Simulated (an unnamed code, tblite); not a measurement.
# Ladder of methods for the band gap of black phosphorus

Reference value: 0.35 eV (measured, temperature not stated, not corrected to a static lattice; as tabulated in Das et al. (2018), arXiv:1807.05623).

| level (code) | value (eV) | cell (Å³/atom) |
|---|---|---|
| GFN2-xTB (tblite) | 0.55 | 17.71 |
| LDA (unnamed code) | 0.00 | 18.97 |
| PBE (unnamed code) | 0.00 | 18.97 |
| RPBE (unnamed code) | 0.00 | 18.97 |
| PBEsol-D3(BJ) (unnamed code) | 0.00 | 15.85 |
| r²SCAN+rVV10 (unnamed code) | ___ | 19.70 |
| B3LYP (VWN-RPA form) (unnamed code) | ___ | 18.97 |
| LC-ωPBE (unnamed code) | ___ | 19.77 |
| Hartree–Fock (unnamed code) | 7.06 (direct) | 28.76 |

**Question.** Some entries are withheld; supply them.

**Answer.** 
- r²SCAN+rVV10 (unnamed code), value (eV): 0.03 (direct)
- B3LYP (VWN-RPA form) (unnamed code), value (eV): 0.67 (direct)
- LC-ωPBE (unnamed code), value (eV): 4.93 (direct)

Differences against the reference: GFN2-xTB +0.20 eV, LDA -0.35 eV, PBE -0.35 eV, RPBE -0.35 eV, PBEsol-D3(BJ) -0.35 eV, r²SCAN+rVV10 -0.32 eV, B3LYP (VWN-RPA form) +0.32 eV, LC-ωPBE +4.58 eV, Hartree–Fock +6.71 eV.

Leaving aside GFN2-xTB (doubt noted below): Once the reference is moved by up to 0.15 eV (a margin picked here for doubts on the reference and the settings, and for temperature and zero-point motion) and values within 0.03 eV count as equal, the nearest can be r²SCAN+rVV10 (-0.32 eV), B3LYP (VWN-RPA form) (+0.32 eV), LDA (-0.35 eV), PBE (-0.35 eV), RPBE (-0.35 eV) or PBEsol-D3(BJ) (-0.35 eV). Among them Hartree–Fock (+6.71 eV) misses by most. No gap at all, against the measurement: LDA, PBE, RPBE, PBEsol-D3(BJ).

Semilocal Kohn–Sham gaps run low as a rule, and all computed gaps are for a static lattice, while measured ones hold electron–phonon shifts unless said otherwise. A gap of zero means that the bands touch or overlap; how far they overlap is not shown.  GFN2-xTB: the gap is read on the k mesh or supercell of the run alone and can be too large. GFN2-xTB: the method was fitted mainly to molecules. LC-ωPBE, Hartree–Fock: the cell comes from a level without a dispersion term, which matters for the spacing of layers, chains or molecules. Values are at the level's own relaxed cell; LDA at the measured cell (atoms relaxed with PBEsol); PBE at the measured cell (atoms relaxed with PBEsol); RPBE at the measured cell (atoms relaxed with PBEsol); B3LYP (VWN-RPA form) at the measured cell (atoms relaxed with PBEsol). Cutoffs and k meshes differ between the levels. The unnamed code's density-functional and Hartree–Fock values are scalar-relativistic unless marked +SOC, with PAW data made under PBE.

Differences are worked out from the printed values.
